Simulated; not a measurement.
Computed properties of AlCo

AlCo:
```
CELL_PARAMETERS angstrom
      2.85198     0.00000     0.00000
      0.00000     2.85198     0.00000
      0.00000     0.00000     2.85198
ATOMIC_POSITIONS crystal
  Al 0.00000 0.00000 0.00000
  Co 0.50000 0.50000 0.50000
```

Space group Pm-3m (No. 221), CsCl type; conventional cell a = 2.8520 Å, b = 2.8520 Å, c = 2.8520 Å, α = 90.00°, β = 90.00°, γ = 90.00°.

Method: PBE (plane waves, PAW). Geometry: relaxed at this level of theory. Other levels are named where they apply.

Cell and energy:

* **Volume per atom**: 11.60 Å³
* **Density**: 6.15 g/cm³
* **Formation energy from the elements (no fitted shifts)**: -0.59 eV/atom

Electronic structure:

* **Electronic character**: metallic (no gap)
* **Density of states at the Fermi level**: 0.33 states/eV per atom (mean over ±0.08 eV)

Mechanics:

- Bulk modulus (Birch–Murnaghan fit) = 179 GPa
- Pressure derivative B′ = 4.3
- Elastic constants (relaxed ions, GPa) = C11 = 281, C12 = 128, C44 = 141
- Mechanical stability = stable (all eigenvalues of C positive)
- Hill bulk and shear moduli = 179 and 110 GPa
- Young's modulus = 275 GPa
- Poisson's ratio = 0.24
- Debye temperature from the elastic constants = 618 K

Phonons:

Highest zone-centre frequency: 326 cm⁻¹
Zone-centre stability: no imaginary mode at Γ
Dynamical stability on the path: stable (no imaginary branch)
Zero-point energy: 49.7 meV/atom
Vibrational entropy at 300 K: 21.8 J/(K·mol of atoms)

Charges:

* **Bader charges**: Al +1.84, Co -1.84 e

Measured values beside these (the calculation is for a static lattice, so differences also hold thermal and zero-point effects unless the basis says static lattice):

```tsv
quantity	measured	PBE	basis and source
a (Å)	2.861	2.852	room temperature; as given in arXiv:1910.09660
B₀ (GPa)	162	179	room temperature; as given in arXiv:1910.09660
ΔH_f (eV/atom)	-0.54	-0.59	room temperature; 298 K; as given in Amanda Wang, Ryan Kingsbury, Matthew McDermott et al., Scientific Reports (2021), doi:10.1038/s41598-021-94550-5
```

The PBE relaxation kept the symmetry of its start. No spin polarisation was allowed. As this level gives no gap, shear constants depend on the k-mesh and smearing (Fermi–Dirac, 0.1 eV here). As this level gives no gap, phonon frequencies hold no LO–TO term and depend on the k-mesh and smearing (Fermi–Dirac, 0.1 eV here). The references are the lowest solids computed at this level, not always the standard phases.

Potentials: the later of the program's two PAW sets.
